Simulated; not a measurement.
# SiNH4 (doublet): B3LYP, BHLYP, CAM-B3LYP over a scan of the distance N1–H4 along a hydrogen transfer, cc-pVDZ, part 2 of 3

Gaussian basis; cc-pVDZ, all electrons in the functionals. Earlier steps stand in the parts before.

## 11. BHLYP, 0.942 Å

in.yaml reads:

```yaml
crystal:
  periodic: [false, false, false]
  atoms:
    - {symbol: N, position_ang: [-1.764740, 0.019973, -0.019236]}
    - {symbol: H, position_ang: [-2.062020, 0.987807, -0.019236]}
    - {symbol: H, position_ang: [-2.062019, -0.382326, 0.861023]}
    - {symbol: H, position_ang: [-0.822740, 0.019973, -0.019236]}
    - {symbol: Si, position_ang: [1.007260, 0.019973, -0.019236]}
    - {symbol: H, position_ang: [1.403694, -1.459540, -0.019236]}
basis:
  gaussian: {orbitals: cc-pVDZ}
magnetization: {spin_polarized: true, initial_magnetization: 1}
hamiltonian: {xc: {name: BHLYP}}
```

Command:

```
$ dft run in.yaml --threads 1 --pin off --events-out ev --progress --plain --max-ram 2393MiB
```

The program printed, shortened:

```text
Functional definition: BHLYP
  name "BHLYP"
  cite "Becke, J. Chem. Phys. 98, 1372 (1993) doi:10.1063/1.464304"
  cite "Becke, Phys. Rev. A 38, 3098 (1988) doi:10.1103/PhysRevA.38.3098"
  cite "Lee, Yang & Parr, Phys. Rev. B 37, 785 (1988) doi:10.1103/PhysRevB.37.785"
[...]
492 factors; integrals over basis functions are off by at most 1.3e-3 eV
[...]
mean field -9428.23480256 eV, -346.4812383068 hartree, gradient 1.7e-5 eV, S^2 0.756628; 4 other end points of the search recorded, 0 dependent functions left out
reference -9428.23494388 eV, -346.4812435002 hartree; 13, 12 occupied and 39, 40 virtual orbitals, 492 factors
Total energy: -9428.23494388 eV, -346.4812435002 hartree
```

It took 2.6 s on 1 thread of Arm Neoverse V1, shared host.

From the report: ⟨S²⟩ of the determinant 0.757 (pure doublet: 0.75).

## 12. BHLYP, 1.012 Å

in.yaml reads:

```yaml
crystal:
  periodic: [false, false, false]
  atoms:
    - {symbol: N, position_ang: [-1.766280, 0.019973, -0.019236]}
    - {symbol: H, position_ang: [-2.063560, 0.987807, -0.019236]}
    - {symbol: H, position_ang: [-2.063559, -0.382326, 0.861023]}
    - {symbol: H, position_ang: [-0.753819, 0.019973, -0.019236]}
    - {symbol: Si, position_ang: [1.005720, 0.019973, -0.019236]}
    - {symbol: H, position_ang: [1.402155, -1.459540, -0.019236]}
basis:
  gaussian: {orbitals: cc-pVDZ}
magnetization: {spin_polarized: true, initial_magnetization: 1}
hamiltonian: {xc: {name: BHLYP}}
```

The command is unchanged.

The program printed, shortened:

```text
Functional definition: BHLYP
  name "BHLYP"
  cite "Becke, J. Chem. Phys. 98, 1372 (1993) doi:10.1063/1.464304"
  cite "Becke, Phys. Rev. A 38, 3098 (1988) doi:10.1103/PhysRevA.38.3098"
  cite "Lee, Yang & Parr, Phys. Rev. B 37, 785 (1988) doi:10.1103/PhysRevB.37.785"
[...]
492 factors; integrals over basis functions are off by at most 1.3e-3 eV
[...]
mean field -9428.29965985 eV, -346.4836217685 hartree, gradient 1.5e-5 eV, S^2 0.756550; 4 other end points of the search recorded, 0 dependent functions left out
reference -9428.29980073 eV, -346.4836269458 hartree; 13, 12 occupied and 39, 40 virtual orbitals, 492 factors
Total energy: -9428.29980073 eV, -346.4836269458 hartree
```

Wall time 2.7 s (1 thread of Arm Neoverse V1, shared host).

From the report: ⟨S²⟩ of the determinant 0.757 (pure doublet: 0.75).

## 13. BHLYP, 1.058 Å

in.yaml reads:

```yaml
crystal:
  periodic: [false, false, false]
  atoms:
    - {symbol: N, position_ang: [-1.767275, 0.019973, -0.019236]}
    - {symbol: H, position_ang: [-2.064555, 0.987807, -0.019236]}
    - {symbol: H, position_ang: [-2.064554, -0.382326, 0.861023]}
    - {symbol: H, position_ang: [-0.709275, 0.019973, -0.019236]}
    - {symbol: Si, position_ang: [1.004725, 0.019973, -0.019236]}
    - {symbol: H, position_ang: [1.401159, -1.459540, -0.019236]}
basis:
  gaussian: {orbitals: cc-pVDZ}
magnetization: {spin_polarized: true, initial_magnetization: 1}
hamiltonian: {xc: {name: BHLYP}}
```

Launched as before.

The program printed, shortened:

```text
Functional definition: BHLYP
  name "BHLYP"
  cite "Becke, J. Chem. Phys. 98, 1372 (1993) doi:10.1063/1.464304"
  cite "Becke, Phys. Rev. A 38, 3098 (1988) doi:10.1103/PhysRevA.38.3098"
  cite "Lee, Yang & Parr, Phys. Rev. B 37, 785 (1988) doi:10.1103/PhysRevB.37.785"
[...]
492 factors; integrals over basis functions are off by at most 1.3e-3 eV
[...]
mean field -9428.20947851 eV, -346.4803076655 hartree, gradient 1.2e-5 eV, S^2 0.756485; 4 other end points of the search recorded, 0 dependent functions left out
reference -9428.20961910 eV, -346.4803128318 hartree; 13, 12 occupied and 39, 40 virtual orbitals, 492 factors
Total energy: -9428.20961910 eV, -346.4803128318 hartree
```

Run time: 2.8 s. Hardware: 1 thread of Arm Neoverse V1, shared host.

From the report: ⟨S²⟩ of the determinant 0.756 (pure doublet: 0.75).

From 1.012 Å: +8.7 kJ/mol.

## 14. BHLYP, 1.104 Å

in.yaml reads:

```yaml
crystal:
  periodic: [false, false, false]
  atoms:
    - {symbol: N, position_ang: [-1.768280, 0.019973, -0.019236]}
    - {symbol: H, position_ang: [-2.065560, 0.987807, -0.019236]}
    - {symbol: H, position_ang: [-2.065559, -0.382326, 0.861023]}
    - {symbol: H, position_ang: [-0.664280, 0.019973, -0.019236]}
    - {symbol: Si, position_ang: [1.003720, 0.019973, -0.019236]}
    - {symbol: H, position_ang: [1.400154, -1.459540, -0.019236]}
basis:
  gaussian: {orbitals: cc-pVDZ}
magnetization: {spin_polarized: true, initial_magnetization: 1}
hamiltonian: {xc: {name: BHLYP}}
```

Same command.

The program printed, shortened:

```text
Functional definition: BHLYP
  name "BHLYP"
  cite "Becke, J. Chem. Phys. 98, 1372 (1993) doi:10.1063/1.464304"
  cite "Becke, Phys. Rev. A 38, 3098 (1988) doi:10.1103/PhysRevA.38.3098"
  cite "Lee, Yang & Parr, Phys. Rev. B 37, 785 (1988) doi:10.1103/PhysRevB.37.785"
[...]
492 factors; integrals over basis functions are off by at most 1.3e-3 eV
[...]
mean field -9428.04339022 eV, -346.4742040334 hartree, gradient 1.5e-5 eV, S^2 0.756498; 4 other end points of the search recorded, 0 dependent functions left out
reference -9428.04353051 eV, -346.4742091888 hartree; 13, 12 occupied and 39, 40 virtual orbitals, 492 factors
Total energy: -9428.04353051 eV, -346.4742091888 hartree
```

Run time: 3.2 s. Hardware: 1 thread of Arm Neoverse V1, shared host.

From the report: ⟨S²⟩ of the determinant 0.756 (pure doublet: 0.75).

From 1.012 Å: +24.7 kJ/mol.

## 15. BHLYP, 1.149 Å

in.yaml reads:

```yaml
crystal:
  periodic: [false, false, false]
  atoms:
    - {symbol: N, position_ang: [-1.769264, 0.019973, -0.019236]}
    - {symbol: H, position_ang: [-2.066543, 0.987807, -0.019236]}
    - {symbol: H, position_ang: [-2.066543, -0.382326, 0.861023]}
    - {symbol: H, position_ang: [-0.620264, 0.019973, -0.019236]}
    - {symbol: Si, position_ang: [1.002736, 0.019973, -0.019236]}
    - {symbol: H, position_ang: [1.399171, -1.459540, -0.019236]}
basis:
  gaussian: {orbitals: cc-pVDZ}
magnetization: {spin_polarized: true, initial_magnetization: 1}
hamiltonian: {xc: {name: BHLYP}}
```

The command is unchanged.

The program printed, shortened:

```text
Functional definition: BHLYP
  name "BHLYP"
  cite "Becke, J. Chem. Phys. 98, 1372 (1993) doi:10.1063/1.464304"
  cite "Becke, Phys. Rev. A 38, 3098 (1988) doi:10.1103/PhysRevA.38.3098"
  cite "Lee, Yang & Parr, Phys. Rev. B 37, 785 (1988) doi:10.1103/PhysRevB.37.785"
[...]
493 factors; integrals over basis functions are off by at most 1.3e-3 eV
[...]
mean field -9427.82578789 eV, -346.4662072953 hartree, gradient 1.8e-5 eV, S^2 0.756920; 4 other end points of the search recorded, 0 dependent functions left out
reference -9427.82592791 eV, -346.4662124408 hartree; 13, 12 occupied and 39, 40 virtual orbitals, 493 factors
Total energy: -9427.82592791 eV, -346.4662124408 hartree
```

Run time: 3.1 s. Hardware: 1 thread of Arm Neoverse V1, shared host.

From the report: ⟨S²⟩ of the determinant 0.757 (pure doublet: 0.75).

From 1.012 Å: +45.7 kJ/mol.

## 16. BHLYP, 1.195 Å

in.yaml reads:

```yaml
crystal:
  periodic: [false, false, false]
  atoms:
    - {symbol: N, position_ang: [-1.770269, 0.019973, -0.019236]}
    - {symbol: H, position_ang: [-2.067549, 0.987807, -0.019236]}
    - {symbol: H, position_ang: [-2.067548, -0.382326, 0.861023]}
    - {symbol: H, position_ang: [-0.575269, 0.019973, -0.019236]}
    - {symbol: Si, position_ang: [1.001731, 0.019973, -0.019236]}
    - {symbol: H, position_ang: [1.398166, -1.459540, -0.019236]}
basis:
  gaussian: {orbitals: cc-pVDZ}
magnetization: {spin_polarized: true, initial_magnetization: 1}
hamiltonian: {xc: {name: BHLYP}}
```

Launched as before.

The program printed, shortened:

```text
Functional definition: BHLYP
  name "BHLYP"
  cite "Becke, J. Chem. Phys. 98, 1372 (1993) doi:10.1063/1.464304"
  cite "Becke, Phys. Rev. A 38, 3098 (1988) doi:10.1103/PhysRevA.38.3098"
  cite "Lee, Yang & Parr, Phys. Rev. B 37, 785 (1988) doi:10.1103/PhysRevB.37.785"
[...]
493 factors; integrals over basis functions are off by at most 1.3e-3 eV
[...]
mean field -9427.56050423 eV, -346.4564583004 hartree, gradient 1.7e-5 eV, S^2 0.759487; 4 other end points of the search recorded, 0 dependent functions left out
reference -9427.56064403 eV, -346.4564634380 hartree; 13, 12 occupied and 39, 40 virtual orbitals, 493 factors
Total energy: -9427.56064403 eV, -346.4564634380 hartree
```

It took 3.2 s on 1 thread of Arm Neoverse V1, shared host.

From the report: ⟨S²⟩ of the determinant 0.759 (pure doublet: 0.75).

From 1.012 Å: +71.3 kJ/mol.

## 17. BHLYP, 1.241 Å

in.yaml reads:

```yaml
crystal:
  periodic: [false, false, false]
  atoms:
    - {symbol: N, position_ang: [-1.771274, 0.019973, -0.019236]}
    - {symbol: H, position_ang: [-2.068554, 0.987807, -0.019236]}
    - {symbol: H, position_ang: [-2.068553, -0.382326, 0.861023]}
    - {symbol: H, position_ang: [-0.530274, 0.019973, -0.019236]}
    - {symbol: Si, position_ang: [1.000726, 0.019973, -0.019236]}
    - {symbol: H, position_ang: [1.397160, -1.459540, -0.019236]}
basis:
  gaussian: {orbitals: cc-pVDZ}
magnetization: {spin_polarized: true, initial_magnetization: 1}
hamiltonian: {xc: {name: BHLYP}}
```

The command is unchanged.

The program printed, shortened:

```text
Functional definition: BHLYP
  name "BHLYP"
  cite "Becke, J. Chem. Phys. 98, 1372 (1993) doi:10.1063/1.464304"
  cite "Becke, Phys. Rev. A 38, 3098 (1988) doi:10.1103/PhysRevA.38.3098"
  cite "Lee, Yang & Parr, Phys. Rev. B 37, 785 (1988) doi:10.1103/PhysRevB.37.785"
[...]
493 factors; integrals over basis functions are off by at most 1.3e-3 eV
[...]
mean field -9427.26280108 eV, -346.4455179116 hartree, gradient 9.9e-6 eV, S^2 0.778268; 4 other end points of the search recorded, 0 dependent functions left out
reference -9427.26294080 eV, -346.4455230462 hartree; 13, 12 occupied and 39, 40 virtual orbitals, 493 factors
Total energy: -9427.26294080 eV, -346.4455230462 hartree
```

Run time: 3.9 s. Hardware: 1 thread of Arm Neoverse V1, shared host.

From the report: ⟨S²⟩ of the determinant 0.778 (pure doublet: 0.75).

From 1.012 Å: +100.0 kJ/mol.

## 18. BHLYP, 1.286 Å

in.yaml reads:

```yaml
crystal:
  periodic: [false, false, false]
  atoms:
    - {symbol: N, position_ang: [-1.772257, 0.019973, -0.019236]}
    - {symbol: H, position_ang: [-2.069537, 0.987807, -0.019236]}
    - {symbol: H, position_ang: [-2.069536, -0.382326, 0.861023]}
    - {symbol: H, position_ang: [-0.486257, 0.019973, -0.019236]}
    - {symbol: Si, position_ang: [0.999743, 0.019973, -0.019236]}
    - {symbol: H, position_ang: [1.396177, -1.459540, -0.019236]}
basis:
  gaussian: {orbitals: cc-pVDZ}
magnetization: {spin_polarized: true, initial_magnetization: 1}
hamiltonian: {xc: {name: BHLYP}}
```

Same command.

The program printed, shortened:

```text
Functional definition: BHLYP
  name "BHLYP"
  cite "Becke, J. Chem. Phys. 98, 1372 (1993) doi:10.1063/1.464304"
  cite "Becke, Phys. Rev. A 38, 3098 (1988) doi:10.1103/PhysRevA.38.3098"
  cite "Lee, Yang & Parr, Phys. Rev. B 37, 785 (1988) doi:10.1103/PhysRevB.37.785"
[...]
494 factors; integrals over basis functions are off by at most 1.3e-3 eV
[...]
mean field -9427.00153427 eV, -346.4359165333 hartree, gradient 7.1e-6 eV, S^2 0.917945; 4 other end points of the search recorded, 0 dependent functions left out
reference -9427.00167925 eV, -346.4359218611 hartree; 13, 12 occupied and 39, 40 virtual orbitals, 494 factors
Total energy: -9427.00167925 eV, -346.4359218611 hartree
```

Wall time 3.5 s (1 thread of Arm Neoverse V1, shared host).

From the report: ⟨S²⟩ of the determinant 0.918 (pure doublet: 0.75).

From 1.012 Å: +125.2 kJ/mol.

## 19. BHLYP, 1.332 Å

in.yaml reads:

```yaml
crystal:
  periodic: [false, false, false]
  atoms:
    - {symbol: N, position_ang: [-1.773263, 0.019973, -0.019236]}
    - {symbol: H, position_ang: [-2.070542, 0.987807, -0.019236]}
    - {symbol: H, position_ang: [-2.070542, -0.382326, 0.861023]}
    - {symbol: H, position_ang: [-0.441263, 0.019973, -0.019236]}
    - {symbol: Si, position_ang: [0.998737, 0.019973, -0.019236]}
    - {symbol: H, position_ang: [1.395172, -1.459540, -0.019236]}
basis:
  gaussian: {orbitals: cc-pVDZ}
magnetization: {spin_polarized: true, initial_magnetization: 1}
hamiltonian: {xc: {name: BHLYP}}
```

The command is unchanged.

The program printed, shortened:

```text
Functional definition: BHLYP
  name "BHLYP"
  cite "Becke, J. Chem. Phys. 98, 1372 (1993) doi:10.1063/1.464304"
  cite "Becke, Phys. Rev. A 38, 3098 (1988) doi:10.1103/PhysRevA.38.3098"
  cite "Lee, Yang & Parr, Phys. Rev. B 37, 785 (1988) doi:10.1103/PhysRevB.37.785"
[...]
495 factors; integrals over basis functions are off by at most 1.3e-3 eV
[...]
mean field -9426.81575691 eV, -346.4290893411 hartree, gradient 2.5e-5 eV, S^2 0.947527; 4 other end points of the search recorded, 0 dependent functions left out
reference -9426.81590169 eV, -346.4290946619 hartree; 13, 12 occupied and 39, 40 virtual orbitals, 495 factors
Total energy: -9426.81590169 eV, -346.4290946619 hartree
```

Run time: 5.5 s. Hardware: 1 thread of Arm Neoverse V1, shared host.

From the report: ⟨S²⟩ of the determinant 0.948 (pure doublet: 0.75).

From 1.012 Å: +143.2 kJ/mol.

## 20. CAM-B3LYP, 0.942 Å

in.yaml reads:

```yaml
crystal:
  periodic: [false, false, false]
  atoms:
    - {symbol: N, position_ang: [-1.764740, 0.019973, -0.019236]}
    - {symbol: H, position_ang: [-2.062020, 0.987807, -0.019236]}
    - {symbol: H, position_ang: [-2.062019, -0.382326, 0.861023]}
    - {symbol: H, position_ang: [-0.822740, 0.019973, -0.019236]}
    - {symbol: Si, position_ang: [1.007260, 0.019973, -0.019236]}
    - {symbol: H, position_ang: [1.403694, -1.459540, -0.019236]}
basis:
  gaussian: {orbitals: cc-pVDZ}
magnetization: {spin_polarized: true, initial_magnetization: 1}
hamiltonian: {xc: {name: CAM-B3LYP}}
```

Same command.

The program printed, shortened:

```text
Functional definition: CAM-B3LYP
  name "CAM-B3LYP"
  cite "Yanai, Tew & Handy, Chem. Phys. Lett. 393, 51 (2004) doi:10.1016/j.cplett.2004.06.011"
  cite "Iikura, Tsuneda, Yanai & Hirao, J. Chem. Phys. 115, 3540 (2001) doi:10.1063/1.1383587"
  cite "Becke, Phys. Rev. A 38, 3098 (1988) doi:10.1103/PhysRevA.38.3098"
  cite "Lee, Yang & Parr, Phys. Rev. B 37, 785 (1988) doi:10.1103/PhysRevB.37.785"
[...]
492 factors; integrals over basis functions are off by at most 1.3e-3 eV
179 factors; integrals over basis functions are off by at most 1.4e-5 eV
[...]
mean field -9428.43105231 eV, -346.4884503521 hartree, gradient 1.0e-5 eV, S^2 0.755062; 4 other end points of the search recorded, 0 dependent functions left out
reference -9428.43115481 eV, -346.4884541192 hartree; 13, 12 occupied and 39, 40 virtual orbitals, 492 factors
Total energy: -9428.43115481 eV, -346.4884541192 hartree
```

Wall time 3.9 s (1 thread of Arm Neoverse V1, shared host).

From the report: ⟨S²⟩ of the determinant 0.755 (pure doublet: 0.75).

(Part 2 of 3 ends here.)
